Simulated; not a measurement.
# SiH (doublet): correlated methods under varied settings at distance Si1–H2 = 1.532 Å, part 2 of 2

Gaussian basis; the settings change from run to run. The steps go on from the part before.

## Step 7: MP2 on UHF/pcseg-2

in.yaml

```yaml
crystal:
  periodic: [false, false, false]
  atoms:
    - {symbol: Si, position_ang: [0.000000, 0.000000, 0.000000]}
    - {symbol: H, position_ang: [0.000000, 0.000000, 1.531705]}
basis:
  gaussian: {orbitals: pcseg-2}
magnetization: {spin_polarized: true, initial_magnetization: 1}
correlation: {method: mp2, electrons: valence}
scf: {lower_state_search: off}
```

Run with:

```
$ dft run in.yaml --threads 1 --pin off --events-out ev --progress --plain --max-ram 2393MiB
```

The program printed:

```text
Functional definition: HF
  name "HF"
  cite "Fock, Z. Phys. 61, 126 (1930) doi:10.1007/BF01340294"
  parent pbe
  exchange = exact_x
  correlation = 0
these checks for a lower state are left out or cut short: stability, starts, cluster_reference, orbital_swaps, neighbouring_geometries, increment
292 factors; integrals over basis functions are off by at most 1.1e-3 eV
mean field evaluation 1: about -7875.4196 eV, gradient 5.4e0 eV
mean field evaluation 2: about -7875.4191 eV, gradient 5.4e0 eV
mean field evaluation 4: about -7875.8052 eV, gradient 5.2e-1 eV
mean field evaluation 8: about -7875.8097 eV, gradient 1.8e-3 eV
mean field -7875.80974961 eV, -289.4306698827 hartree, gradient 8.8e-6 eV, S^2 0.763911; 0 other end points of the search recorded, 0 dependent functions left out
5 core orbitals not correlated: weight in the atoms' cores, before any rotation towards them, 1.000 or more for the frozen orbitals, at most 0.000 for the correlated occupied ones
reference -7875.80974961 eV, -289.4306698827 hartree; 3, 2 occupied and 40, 41 virtual orbitals, 292 factors
second order -2.05795813 eV of doubles, -0.00000000 eV of singles
Total energy: -7877.86770774 eV, -289.5062984490 hartree
Checks for a lower state left out: stability, starts, cluster_reference, orbital_swaps, neighbouring_geometries, increment
```

Run time: 0.12 s. Hardware: 1 thread of Arm Neoverse V2, shared host.

From the report: ⟨S²⟩ of the determinant 0.764 (pure doublet: 0.75).

## Step 8: BCCD(T) on ROHF/cc-pVTZ

in.yaml

```yaml
crystal:
  periodic: [false, false, false]
  atoms:
    - {symbol: Si, position_ang: [0.000000, 0.000000, 0.000000]}
    - {symbol: H, position_ang: [0.000000, 0.000000, 1.531705]}
basis:
  gaussian: {orbitals: cc-pVTZ, fitting: {mean_field: def2-universal-jkfit}}
magnetization: {spin_polarized: false, initial_magnetization: 1}
correlation: {method: bccd_t, electrons: all, diis_vectors: 2}
scf: {lower_state_search: off}
```

Launched as before.

The program printed:

```text
Functional definition: HF
  name "HF"
  cite "Fock, Z. Phys. 61, 126 (1930) doi:10.1007/BF01340294"
  parent pbe
  exchange = exact_x
  correlation = 0
these checks for a lower state are left out or cut short: stability, starts, cluster_reference, orbital_swaps, neighbouring_geometries, increment
146 factors; integrals over basis functions are off by at most 1.2e0 eV
mean field evaluation 1: about -7875.5981 eV, gradient 6.3e0 eV
mean field evaluation 2: about -7875.8765 eV, gradient 1.9e0 eV
mean field evaluation 4: about -7875.8990 eV, gradient 8.1e-2 eV
mean field -7875.89906001 eV, -289.4339519792 hartree, gradient 2.2e-6 eV, S^2 0.750000; 0 other end points of the search recorded, 0 dependent functions left out
reference -7875.89906001 eV, -289.4339519792 hartree; 8, 7 occupied and 40, 41 virtual orbitals, 146 factors
second order -3.75821132 eV of doubles, -0.07107918 eV of singles
cycle   1  -4.27033356 eV  change   -4.4e-1 eV  update   5.8e-2
cycle   2  -4.45203918 eV  change   -1.8e-1 eV  update   2.3e-2
cycle   3  -4.45811697 eV  change   -6.1e-3 eV  update   7.0e-3
cycle   4  -4.46233770 eV  change   -4.2e-3 eV  update   2.2e-3
cycle   5  -4.46125608 eV  change    1.1e-3 eV  update   7.0e-4
cycle   6  -4.46152399 eV  change   -2.7e-4 eV  update   2.9e-4
cycle   7  -4.46136529 eV  change    1.6e-4 eV  update   1.2e-4
cycle   8  -4.46135860 eV  change    6.7e-6 eV  update   5.1e-5
cycle   9  -4.46131955 eV  change    3.9e-5 eV  update   2.3e-5
cycle  10  -4.46131467 eV  change    4.9e-6 eV  update   8.8e-6
perturbative correction -0.12109949 eV, -0.0044503242 hartree
Total energy: -7880.48147417 eV, -289.6023525935 hartree
Checks for a lower state left out: stability, starts, cluster_reference, orbital_swaps, neighbouring_geometries, increment
```

Wall time 1.2 s (1 thread of Arm Neoverse V2, shared host).

From the report: correlation -4.5824 eV; largest double amplitude 0.08.

## Step 9: CCSDT on UHF/cc-pVTZ

in.yaml

```yaml
crystal:
  periodic: [false, false, false]
  atoms:
    - {symbol: Si, position_ang: [0.000000, 0.000000, 0.000000]}
    - {symbol: H, position_ang: [0.000000, 0.000000, 1.531705]}
basis:
  gaussian: {orbitals: cc-pVTZ}
magnetization: {spin_polarized: true, initial_magnetization: 1}
correlation: {method: ccsdt, electrons: valence}
```

Same command.

The program printed:

```text
Functional definition: HF
  name "HF"
  cite "Fock, Z. Phys. 61, 126 (1930) doi:10.1007/BF01340294"
  parent pbe
  exchange = exact_x
  correlation = 0
521 factors; integrals over basis functions are off by at most 2.2e-7 eV
mean field evaluation 1: about -7875.6224 eV, gradient 5.3e0 eV
mean field evaluation 2: about -7875.6232 eV, gradient 5.4e0 eV
mean field evaluation 4: about -7876.0264 eV, gradient 5.8e-1 eV
mean field evaluation 8: about -7876.0330 eV, gradient 1.7e-3 eV
mean field evaluation 16: about -7876.0331 eV, gradient 3.6e-2 eV
mean field evaluation 32: about -7876.0330 eV, gradient 1.9e-2 eV
mean field evaluation 64: about -7876.0320 eV, gradient 4.3e-2 eV
mean field evaluation 96: about -7873.8028 eV, gradient 2.1e-2 eV
mean field evaluation 128: about -7873.7210 eV, gradient 1.3e-3 eV
mean field evaluation 160: about -7873.8028 eV, gradient 2.6e-2 eV
mean field evaluation 192: about -7873.4182 eV, gradient 4.7e0 eV
mean field evaluation 224: about -7873.7210 eV, gradient 5.2e-3 eV
mean field -7876.03313941 eV, -289.4388793063 hartree, gradient 1.5e-7 eV, S^2 0.788593; 9 other end points of the search recorded, 0 dependent functions left out
determinant -7876.03313941 eV, -289.4388793063 hartree, with singles and doubles -7878.94457643 eV, -289.5458726432 hartree
determinant -7873.80281791 eV, -289.3569165031 hartree, with singles and doubles -7876.53170226 eV, -289.4572011531 hartree
determinant -7873.72103590 eV, -289.3539110694 hartree, with singles and doubles -7876.37582508 eV, -289.4514727724 hartree
determinant -7876.03298616 eV, -289.4388736744 hartree, with singles and doubles -7878.94777309 eV, -289.5459901185 hartree
determinant -7876.03313941 eV, -289.4388793063 hartree, with singles and doubles -7878.88010402 eV, -289.5435033259 hartree
determinant -7876.03298616 eV, -289.4388736744 hartree, with singles and doubles -7878.88066312 eV, -289.5435238724 hartree
5 core orbitals not correlated: weight in the atoms' cores, before any rotation towards them, 1.000 or more for the frozen orbitals, at most 0.000 for the correlated occupied ones
reference -7876.03298616 eV, -289.4388736744 hartree; 3, 2 occupied and 40, 41 virtual orbitals, 521 factors
second order -2.19282189 eV of doubles, -0.00000000 eV of singles
cycle   1  -2.62113961 eV  change   -4.3e-1 eV  update   6.7e-2
cycle   2  -2.93718976 eV  change   -3.2e-1 eV  update   3.3e-2
cycle   3  -2.94593934 eV  change   -8.7e-3 eV  update   9.1e-3
cycle   4  -2.95173253 eV  change   -5.8e-3 eV  update   4.0e-3
cycle   5  -2.95143931 eV  change    2.9e-4 eV  update   1.3e-3
cycle   6  -2.95073783 eV  change    7.0e-4 eV  update   5.3e-4
cycle   7  -2.95111749 eV  change   -3.8e-4 eV  update   2.2e-4
cycle   8  -2.95115930 eV  change   -4.2e-5 eV  update   7.2e-5
cycle   9  -2.95110409 eV  change    5.5e-5 eV  update   2.8e-5
cycle  10  -2.95110887 eV  change   -4.8e-6 eV  update   1.1e-5
cycle  11  -2.95111144 eV  change   -2.6e-6 eV  update   3.9e-6
cycle  12  -2.95111170 eV  change   -2.6e-7 eV  update   1.2e-6
cycle  13  -2.95111094 eV  change    7.6e-7 eV  update   4.8e-7
cycle  14  -2.95111075 eV  change    1.9e-7 eV  update   1.7e-7
Total energy: -7878.98409691 eV, -289.5473249942 hartree
```

Wall time 3.9 s (1 thread of Arm Neoverse V2, shared host).

From the report: ⟨S²⟩ of the determinant 0.772 (pure doublet: 0.75); correlation -2.9511 eV; T1 0.019; largest double amplitude 0.08.

## Step 10: BCCD(T) on UHF/def2-TZVP

in.yaml

```yaml
crystal:
  periodic: [false, false, false]
  atoms:
    - {symbol: Si, position_ang: [0.000000, 0.000000, 0.000000]}
    - {symbol: H, position_ang: [0.000000, 0.000000, 1.531705]}
basis:
  gaussian: {orbitals: def2-TZVP}
magnetization: {spin_polarized: true, initial_magnetization: 1}
correlation: {method: bccd_t, electrons: valence}
scf: {lower_state_search: off}
output: {forces: true}
```

Same command.

The program printed:

```text
Functional definition: HF
  name "HF"
  cite "Fock, Z. Phys. 61, 126 (1930) doi:10.1007/BF01340294"
  parent pbe
  exchange = exact_x
  correlation = 0
these checks for a lower state are left out or cut short: starts, cluster_reference, orbital_swaps, neighbouring_geometries, increment
266 factors; integrals over basis functions are off by at most 1.1e-3 eV
mean field evaluation 1: about -7875.4756 eV, gradient 5.3e0 eV
mean field evaluation 2: about -7875.4781 eV, gradient 5.4e0 eV
mean field evaluation 4: about -7875.8905 eV, gradient 6.1e-1 eV
mean field evaluation 8: about -7875.8969 eV, gradient 7.0e-3 eV
mean field evaluation 16: about -7875.8819 eV, gradient 4.7e-1 eV
mean field -7875.89714296 eV, -289.4338815291 hartree, gradient 2.0e-6 eV, S^2 0.791773; 1 other end points of the search recorded, 0 dependent functions left out
5 core orbitals not correlated: weight in the atoms' cores, before any rotation towards them, 1.000 or more for the frozen orbitals, at most 0.000 for the correlated occupied ones
reference -7875.89714296 eV, -289.4338815291 hartree; 3, 2 occupied and 35, 36 virtual orbitals, 266 factors
second order -2.06574602 eV of doubles, -0.00000000 eV of singles
cycle   1  -2.51656109 eV  change   -4.5e-1 eV  update   6.4e-2
cycle   2  -2.72856629 eV  change   -2.1e-1 eV  update   3.1e-2
cycle   3  -2.74305157 eV  change   -1.4e-2 eV  update   1.3e-2
cycle   4  -2.74834882 eV  change   -5.3e-3 eV  update   7.4e-3
cycle   5  -2.74864885 eV  change   -3.0e-4 eV  update   5.1e-3
cycle   6  -2.74821393 eV  change    4.3e-4 eV  update   2.7e-3
cycle   7  -2.74926339 eV  change   -1.0e-3 eV  update   1.2e-3
cycle   8  -2.74830530 eV  change    9.6e-4 eV  update   5.7e-4
cycle   9  -2.74864978 eV  change   -3.4e-4 eV  update   2.9e-4
cycle  10  -2.74860139 eV  change    4.8e-5 eV  update   1.5e-4
cycle  11  -2.74866686 eV  change   -6.5e-5 eV  update   6.5e-5
cycle  12  -2.74865221 eV  change    1.5e-5 eV  update   1.9e-5
cycle  13  -2.74865716 eV  change   -5.0e-6 eV  update   6.7e-6
cycle  14  -2.74865835 eV  change   -1.2e-6 eV  update   2.4e-6
cycle  15  -2.74865721 eV  change    1.1e-6 eV  update   1.2e-6
cycle  16  -2.74865670 eV  change    5.1e-7 eV  update   4.4e-7
cycle  17  -2.74865678 eV  change   -8.2e-8 eV  update   1.5e-7
cycle  18  -2.74865675 eV  change    3.1e-8 eV  update   8.1e-8
cycle  19  -2.74865673 eV  change    1.9e-8 eV  update   5.3e-8
cycle  20  -2.74865677 eV  change   -4.1e-8 eV  update   3.5e-8
perturbative correction -0.08288013 eV, -0.0030457884 hartree
the calculation of the forces begins
mean field evaluation 32: about -7875.8906 eV, gradient 2.2e-1 eV
Total energy: -7878.72867986 eV, -289.5379385908 hartree
Atom 0 at     0.000000     0.000000     0.000000 Å, force     0.000000    -0.000001     0.111755 eV/Å
Atom 1 at     0.000000     0.000000     1.531705 Å, force    -0.000000     0.000001    -0.111755 eV/Å
Dipole moment:    -0.000000     0.000170     0.029922 e Å
Checks for a lower state left out: starts, cluster_reference, orbital_swaps, neighbouring_geometries, increment
```

It took 1.4 s on 1 thread of Arm Neoverse V2, shared host.

From the report: ⟨S²⟩ of the determinant 0.792 (pure doublet: 0.75); correlation -2.8315 eV; largest double amplitude 0.08.

## Step 11: The runs in one table

Where basis and cores are those of an earlier FCI/cc-pVTZ run (-7878.9859 eV), and the state is the same kind, the miss against it is given. † marks a result that the program doubts.

```
                                                     level         correlated  functions  energy (eV)  from FCI (meV)    time
                               NEVPT4(SD)(1,2)/def2-SVPD †  outside noble gas         32   -7875.7374                  0.21 s
                        MRCISD+Q(relaxed)(3,2)/def2-SVPD †            valence         32   -7875.8642                  0.33 s
MP2 on UHF/cc-pVDZ (beside a point charge, relativity set)  outside noble gas         23   -7892.5939                  0.18 s
                                   CCSD(T) on ROHF/cc-pVDZ  outside noble gas         23   -7878.2438                  0.33 s
                                 BCCD(T) on ROHF/def2-SVPD  outside noble gas         32   -7875.7968                  0.81 s
                                        MP2 on UHF/pcseg-2            valence         48   -7877.8677                  0.12 s
                                   BCCD(T) on ROHF/cc-pVTZ                all         48   -7880.4815                   1.2 s
                                      CCSDT on UHF/cc-pVTZ            valence         48   -7878.9841             1.8   3.9 s
                                  BCCD(T) on UHF/def2-TZVP            valence         43   -7878.7287                   1.4 s
```

## Step 12: Outcome

The summary covers parts 1 to 2.

| quantity | value |
| --- | --- |
| runs | 9 |
| quickest | MP2 on UHF/pcseg-2, 0.12 s |
| slowest | CCSDT on UHF/cc-pVTZ, 3.9 s |

Total energies in different bases, with other cores or another treatment of relativity can't be set against each other. CCSDT on UHF/cc-pVTZ took 32 times as long as MP2 on UHF/pcseg-2; the jobs differ in more than the method.
